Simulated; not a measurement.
In DFT-PBE+D3(BJ) with PAW potentials, Bi in the A7 (α-As type) structure (R-3m) relaxes to a = 4.533 Å, c = 11.659 Å.

Electronic character: no gap, with almost no states at the Fermi level (zero-gap or semimetallic).

Measured, for comparison: V (Å³/atom) 35.13 [static lattice; 0 K; as given in K. Lejaeghere, V. Van Speybroeck, G. Van Oost et al., Critical reviews in solid state and materials sciences (2013), arXiv:1204.2733] against 34.58. The calculation is for a static lattice.

Symmetry was held in the PBE+D3(BJ) relaxation. The pairwise dispersion correction was not fitted to metals. Axis ratios of metals converge slowly with the k-mesh, so a and c are less sure than the volume. Spin–orbit coupling is left out wherever it is not named.

Potentials: the earlier of the program's two PAW sets.
